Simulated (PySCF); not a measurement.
# [NH4]+ (ammonium) at B3LYP/def2-TZVP

What is the vertical ionisation energy of [NH4]+ (ammonium) at B3LYP/def2-TZVP? The job is set up through a Python script.

The results are computed with PySCF 2.14.0.

## (1) The molecule

[NH4]+ has 5 atoms, charge +1, and is taken as a singlet. SMILES: `[NH4+]`. The shape is that of a GFN2-xTB optimisation.

Bond lengths: N1–H2 1.030 Å, N1–H3 1.029 Å, N1–H4 1.030 Å, N1–H5 1.030 Å. Angles: H2–N1–H3 109.5°, H2–N1–H4 109.4°, H2–N1–H5 109.5°, H3–N1–H4 109.5°, H3–N1–H5 109.4°, H4–N1–H5 109.5°.

## (2) A single-point energy at B3LYP/def2-TZVP

job.py reads:

```python
from pyscf import gto, dft

mol = gto.M(
    atom='''
N      0.000080     0.000050    -0.000010
H      0.455870    -0.450720     0.805650
H     -0.977900     0.217540     0.236550
H      0.024080    -0.637350    -0.808220
H      0.497880     0.870480    -0.233970
''',
    verbose=4,
    max_memory=1860,
    spin=0,
    charge=1,
    basis='def2-tzvp',
)

mf = dft.RKS(mol)
mf.xc = 'b3lyp'
mf.grids.level = 0
mf.conv_tol = 1e-10
mf.kernel()
if not mf.converged:
    mf = mf.newton().run(mf.mo_coeff, mf.mo_occ)

e_final = mf.e_tot
print(f'total energy: {e_final:.8f} hartree')
```

On the command line:

```
OMP_NUM_THREADS=1 python job.py
```

The program printed:

```text
PySCF version 2.14.0

[INPUT] num. atoms = 5
[INPUT] num. electrons = 10
[INPUT] charge = 1
[INPUT] spin (= nelec alpha-beta = 2S) = 0
[INPUT] symmetry False subgroup None
[INPUT] Mole.unit = angstrom
[INPUT] Symbol           X                Y                Z      unit          X                Y                Z       unit  Magmom
[INPUT]  1 N      0.000080000000   0.000050000000  -0.000010000000 AA    0.000151178090   0.000094486306  -0.000018897261 Bohr   0.0
[INPUT]  2 H      0.455870000000  -0.450720000000   0.805650000000 AA    0.861469448405  -0.851737358864   1.522457852256 Bohr   0.0
[INPUT]  3 H     -0.977900000000   0.217540000000   0.236550000000 AA   -1.847963177212   0.411091021138   0.447014714766 Bohr   0.0
[INPUT]  4 H      0.024080000000  -0.637350000000  -0.808220000000 AA    0.045504605080  -1.204416945492  -1.527314448396 Bohr   0.0
[INPUT]  5 H      0.497880000000   0.870480000000  -0.233970000000 AA    0.940856842898   1.644968796911  -0.442139221364 Bohr   0.0

nuclear repulsion = 16.2800316866987
number of shells = 27
number of NR pGTOs = 78
number of NR cGTOs = 55
basis = def2-tzvp
ecp = {}

******** <class 'pyscf.dft.rks.RKS'> ********
method = RKS
initial guess = minao
damping factor = 0
level_shift factor = 0
DIIS = <class 'pyscf.scf.diis.CDIIS'>
diis_start_cycle = 1
diis_space = 8
diis_damp = 0
SCF conv_tol = 1e-10
SCF conv_tol_grad = None
SCF max_cycles = 50
direct_scf = True
direct_scf_tol = 1e-13
XC library pyscf.dft.libxc version 7.0.0
    S. Lehtola, C. Steigemann, M. J.T. Oliveira, and M. A.L. Marques.,  SoftwareX 7, 1–5 (2018)
XC functionals = b3lyp
    P. J. Stephens, F. J. Devlin, C. F. Chabalowski, and M. J. Frisch.,  J. Phys. Chem. 98, 11623 (1994)
radial grids:
    Treutler-Ahlrichs [JCP 102, 346 (1995); DOI:10.1063/1.469408] (M4) radial grids

becke partition: Becke, JCP 88, 2547 (1988); DOI:10.1063/1.454033
pruning grids: <function nwchem_prune>
grids dens level: 0
symmetrized grids: False
atomic radii adjust function: <function treutler_atomic_radii_adjust>
small_rho_cutoff = 0
Set gradient conv threshold to 1e-05
Initial guess from minao.
tot grids = 3544
init E= -57.1504005489459
  HOMO = -0.529611612869669  LUMO = -0.0206591866393886  gap/eV = 13.84930
cycle= 1 E= -56.9263538896895  delta_E= 0.224  |g|= 0.12  |ddm|= 1.16
  HOMO = -0.830951069980446  LUMO = -0.238544318305664  gap/eV = 16.12021
cycle= 2 E= -56.9306367638948  delta_E= -0.00428  |g|= 0.0307  |ddm|= 0.149
  HOMO = -0.829535413914812  LUMO = -0.235563947329776  gap/eV = 16.16279
cycle= 3 E= -56.9306567636851  delta_E= -2e-05  |g|= 0.0258  |ddm|= 0.0212
  HOMO = -0.824152052967497  LUMO = -0.233646917712427  gap/eV = 16.06846
cycle= 4 E= -56.9307813638158  delta_E= -0.000125  |g|= 0.0019  |ddm|= 0.0111
  HOMO = -0.824506230807374  LUMO = -0.233718582619534  gap/eV = 16.07615
cycle= 5 E= -56.930782069696  delta_E= -7.06e-07  |g|= 4.81e-05  |ddm|= 0.000795
  HOMO = -0.824490180596848  LUMO = -0.233709157052207  gap/eV = 16.07597
cycle= 6 E= -56.9307820701892  delta_E= -4.93e-10  |g|= 1.28e-06  |ddm|= 4.19e-05
  HOMO = -0.824490427791261  LUMO = -0.233709233367779  gap/eV = 16.07598
cycle= 7 E= -56.9307820701894  delta_E= -1.85e-13  |g|= 4.85e-07  |ddm|= 9.29e-07
  HOMO = -0.824490415106697  LUMO = -0.233709248318192  gap/eV = 16.07597
Extra cycle  E= -56.9307820701895  delta_E= -8.53e-14  |g|= 2.52e-07  |ddm|= 3.53e-07
converged SCF energy = -56.9307820701895
total energy: -56.93078207 hartree
```

Run time: 0.84 s. Hardware: 1 thread of Arm Neoverse V1, shared host; peak memory 0.12 GiB.

## (3) Doublet [NH4]2+

run.py reads:

```python
from pyscf import gto, dft

mol = gto.M(
    atom='''
N      0.000080     0.000050    -0.000010
H      0.455870    -0.450720     0.805650
H     -0.977900     0.217540     0.236550
H      0.024080    -0.637350    -0.808220
H      0.497880     0.870480    -0.233970
''',
    basis='def2-tzvp',
    charge=2,
    spin=1,
    max_memory=1860,
    verbose=3,
)

calc0 = dft.UKS(mol)
calc0.xc = 'b3lyp'
calc0.conv_tol = 1e-10
calc0.grids.level = 0
calc0.kernel()
if not calc0.converged:
    calc0 = calc0.newton().run(calc0.mo_coeff, calc0.mo_occ)

energy = calc0.e_tot
print('E = %.10f Eh' % energy)
```

On the command line:

```
OMP_NUM_THREADS=1 python run.py
```

The program printed:

```text
WARN: HOMO -0.529611612869669 >= LUMO -0.529611612869668

converged SCF energy = -55.9553730698376  <S^2> = 0.75301066  2S+1 = 2.0030084
E = -55.9553730698 Eh
```

It took 1.8 s on 1 thread of Arm Neoverse V1, shared host; peak memory 0.12 GiB.

## (4) Summary of results

Level: B3LYP/def2-TZVP.

| quantity | value |
| --- | --- |
| singlet [NH4]+: total energy | -56.93078 Eh |
| singlet [NH4]+: HOMO energy | -22.44 eV |
| singlet [NH4]+: LUMO energy | -6.36 eV |
| singlet [NH4]+: HOMO–LUMO gap | 16.08 eV |
| doublet [NH4]2+: total energy | -55.95537 Eh |
| doublet [NH4]2+: HOMO energy (highest over α and β) | -33.60 eV |
| doublet [NH4]2+: LUMO energy (lowest over α and β) | -30.60 eV |
| doublet [NH4]2+: ⟨S²⟩ | 0.753 |
| vertical ionisation energy (to the doublet dication) | 26.542 eV |

**Reading.** Removing an electron at fixed nuclei costs 26.54 eV (2561 kJ/mol). −ε(HOMO) before ionisation, 22.44 eV, is 4.11 eV below this ionisation energy. Mulliken charges (singlet [NH4]+) run from -0.40 on N1 to +0.35 on H3. Mulliken charges (doublet [NH4]2+) run from -0.04 on N1 to +0.56 on H2; they depend strongly on the basis.
